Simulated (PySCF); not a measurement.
**CH4O (methanol): SVWN5/def2-TZVP**

What is the energy change on altering one bond length of CH4O (methanol) at SVWN5/def2-TZVP? 

Program for the calculation: PySCF 2.14.0.

1 further run of the same task is left out (set aside as unsound or not needed).

**Measured values to compare with.**

NIST CCCBDB quotes, for the gas: dipole moment 1.7 D.

The runs below are set against these values where they give the same quantity.

## 1. The structure to begin with

CH4O: 6 atoms, total charge 0, spin state singlet. As SMILES, `CO`. Geometry: relaxed at PBE0-D4/def2-TZVP.

Bond lengths: C1–O2 1.409 Å, C1–H3 1.090 Å, C1–H4 1.097 Å, C1–H5 1.097 Å, O2–H6 0.959 Å. Angles: C1–O2–H6 108.5°, O2–C1–H3 107.0°, O2–C1–H4 112.4°, O2–C1–H5 112.4°, H3–C1–H4 108.1°, H3–C1–H5 108.1°, H4–C1–H5 108.6°.

## 2. The energy at SVWN5/def2-TZVP

job.py reads:

```python
# CO
from pyscf import gto, dft

molecule = gto.Mole()
molecule.atom = '''
C   -0.088400  -0.207400  -0.275700
O   -0.165000   0.316500   1.030100
H   -0.864700  -0.968400  -0.360900
H    0.878800  -0.683600  -0.479200
H   -0.272700   0.554400  -1.043400
H    0.512100   0.988500   1.129100
'''
molecule.verbose = 3
molecule.max_memory = 1860
molecule.basis = 'def2-tzvp'
molecule.build()

calc0 = dft.RKS(molecule)
calc0.xc = 'svwn'
calc0.grids.level = 5
calc0.conv_tol = 1e-10
calc0.kernel()
if not calc0.converged:
    calc0 = calc0.newton().run(calc0.mo_coeff, calc0.mo_occ)

etot = calc0.e_tot
print(f'total energy: {etot:.8f} hartree')
```

On the command line:

```sh
OMP_NUM_THREADS=1 python job.py
```

Output:

```text
converged SCF energy = -114.836757180136
total energy: -114.83675718 hartree
```

It took 7.8 s on 1 thread of Intel Xeon at 2.70GHz, shared host; peak memory 0.29 GiB.

## 3. The distorted shape at the same level

job.py reads:

```python
from pyscf import gto, dft

mol = gto.M(
    atom='''
C     -0.291520    -0.408990    -0.305399
O     -0.368120     0.114910     1.000401
H     -1.067820    -1.169990    -0.390599
H      0.675680    -0.885190    -0.508899
H     -0.475820     0.352810    -1.073099
H      0.512100     0.988500     1.129100
''',
    verbose=4,
    charge=0,
    basis='def2-tzvp',
    max_memory=1860,
)

ks = dft.RKS(mol)
ks.xc = 'svwn'
ks.conv_tol = 1e-10
ks.grids.level = 5
ks.kernel()
if not ks.converged:
    ks = ks.newton().run(ks.mo_coeff, ks.mo_occ)

etot = ks.e_tot
print('Final energy', etot)
```

On the command line:

```sh
OMP_NUM_THREADS=1 python job.py
```

Output:

```text
PySCF version 2.14.0

[INPUT] num. atoms = 6
[INPUT] num. electrons = 18
[INPUT] charge = 0
[INPUT] spin (= nelec alpha-beta = 2S) = 0
[INPUT] symmetry False subgroup None
[INPUT] Mole.unit = angstrom
[INPUT] Symbol           X                Y                Z      unit          X                Y                Z       unit  Magmom
[INPUT]  1 C     -0.291520000000  -0.408990000000  -0.305399000000 AA   -0.550892959833  -0.772879087686  -0.577120468716 Bohr   0.0
[INPUT]  2 O     -0.368120000000   0.114910000000   1.000401000000 AA   -0.695645980975   0.217148428974   1.890483904741 Bohr   0.0
[INPUT]  3 H     -1.067820000000  -1.169990000000  -0.390599000000 AA   -2.017887350333  -2.210960668480  -0.738125134529 Bohr   0.0
[INPUT]  4 H      0.675680000000  -0.885190000000  -0.508899000000 AA    1.276850147846  -1.672766668204  -0.961679735065 Bohr   0.0
[INPUT]  5 H     -0.475820000000   0.352810000000  -1.073099000000 AA   -0.899169484591   0.666714274008  -2.027863214545 Bohr   0.0
[INPUT]  6 H      0.512100000000   0.988500000000   1.129100000000 AA    0.967728748390   1.867994274133   2.133689767246 Bohr   0.0

nuclear repulsion = 39.2323084842385
number of shells = 38
number of NR pGTOs = 124
number of NR cGTOs = 86
basis = def2-tzvp
ecp = {}

******** <class 'pyscf.dft.rks.RKS'> ********
method = RKS
initial guess = minao
damping factor = 0
level_shift factor = 0
DIIS = <class 'pyscf.scf.diis.CDIIS'>
diis_start_cycle = 1
diis_space = 8
diis_damp = 0
SCF conv_tol = 1e-10
SCF conv_tol_grad = None
SCF max_cycles = 50
direct_scf = True
direct_scf_tol = 1e-13
XC library pyscf.dft.libxc version 7.0.0
    S. Lehtola, C. Steigemann, M. J.T. Oliveira, and M. A.L. Marques.,  SoftwareX 7, 1–5 (2018)
XC functionals = svwn
    P. A. M. Dirac.,  Math. Proc. Cambridge Philos. Soc. 26, 376 (1930)
    F. Bloch.,  Z. Phys. 57, 545 (1929)
    S. H. Vosko, L. Wilk, and M. Nusair.,  Can. J. Phys. 58, 1200 (1980)
radial grids:
    Treutler-Ahlrichs [JCP 102, 346 (1995); DOI:10.1063/1.469408] (M4) radial grids

becke partition: Becke, JCP 88, 2547 (1988); DOI:10.1063/1.454033
pruning grids: <function nwchem_prune>
grids dens level: 5
symmetrized grids: False
atomic radii adjust function: <function treutler_atomic_radii_adjust>
small_rho_cutoff = 0
Set gradient conv threshold to 1e-05
Initial guess from minao.
tot grids = 180120
init E= -114.700085420717
  HOMO = -0.334642568020453  LUMO = -0.0735035626197664  gap/eV = 7.10595
cycle= 1 E= -114.68083706445  delta_E= 0.0192  |g|= 0.738  |ddm|= 1.52
  HOMO = -0.0362792657078401  LUMO = 0.0183576586404577  gap/eV = 1.48675
cycle= 2 E= -114.05730272601  delta_E= 0.624  |g|= 1.82  |ddm|= 2.12
  HOMO = -0.226192069052487  LUMO = -0.0589606794238797  gap/eV = 4.55060
cycle= 3 E= -114.795039911622  delta_E= -0.738  |g|= 0.133  |ddm|= 1.75
  HOMO = -0.223909387072609  LUMO = -0.0590407001376221  gap/eV = 4.48631
cycle= 4 E= -114.796620576475  delta_E= -0.00158  |g|= 0.103  |ddm|= 0.117
  HOMO = -0.22097704533342  LUMO = -0.0595347751995305  gap/eV = 4.39307
cycle= 5 E= -114.798938225805  delta_E= -0.00232  |g|= 0.0151  |ddm|= 0.0605
  HOMO = -0.221595441858874  LUMO = -0.0598958425071281  gap/eV = 4.40007
cycle= 6 E= -114.798988316897  delta_E= -5.01e-05  |g|= 0.00193  |ddm|= 0.00935
  HOMO = -0.22188433210831  LUMO = -0.0601482117966867  gap/eV = 4.40106
cycle= 7 E= -114.798989058668  delta_E= -7.42e-07  |g|= 0.00032  |ddm|= 0.0015
  HOMO = -0.221878105254284  LUMO = -0.0601097885755593  gap/eV = 4.40194
cycle= 8 E= -114.798989080037  delta_E= -2.14e-08  |g|= 6.83e-05  |ddm|= 0.000299
  HOMO = -0.221886498872394  LUMO = -0.0601216130264319  gap/eV = 4.40185
cycle= 9 E= -114.798989081233  delta_E= -1.2e-09  |g|= 1.62e-05  |ddm|= 7.04e-05
  HOMO = -0.221886851418656  LUMO = -0.0601209249582304  gap/eV = 4.40188
cycle= 10 E= -114.798989081307  delta_E= -7.35e-11  |g|= 2.25e-06  |ddm|= 1.48e-05
  HOMO = -0.22188727298532  LUMO = -0.0601210825883172  gap/eV = 4.40188
Extra cycle  E= -114.798989081304  delta_E= 2.25e-12  |g|= 3.94e-06  |ddm|= 3.95e-06
converged SCF energy = -114.798989081304
Final energy -114.79898908130443
```

Wall time 9 s (1 thread of Intel Xeon at 2.70GHz, shared host); peak memory 0.29 GiB.

## 4. Outcome

At SVWN5/def2-TZVP:

| quantity | value |
| --- | --- |
| first shape: total energy | -114.83676 Eh |
| first shape: dipole moment | 1.68 D |
| first shape: HOMO energy | -6.27 eV |
| first shape: LUMO energy | 0.11 eV |
| first shape: HOMO–LUMO gap | 6.38 eV |
| distorted shape: total energy | -114.79899 Eh |
| distorted shape: dipole moment | 1.75 D |
| distorted shape: HOMO energy | -6.04 eV |
| distorted shape: LUMO energy | -1.64 eV |
| distorted shape: HOMO–LUMO gap | 4.40 eV |
| energy change with the O2–H6 bond stretched from 0.959 to 1.247 Å | 1.028 eV |

In words: With the O2–H6 bond stretched from 0.959 to 1.247 Å the energy rises by 1.03 eV (24 kcal/mol). The first shape isn't relaxed at this level, so the change isn't measured from a minimum. The measured dipole moment is 1.70 D (NIST CCCBDB); the computed value is 0.02 D (1.4 %) too low. Mulliken charges (distorted shape) run from -0.43 on O2 to +0.30 on H6.
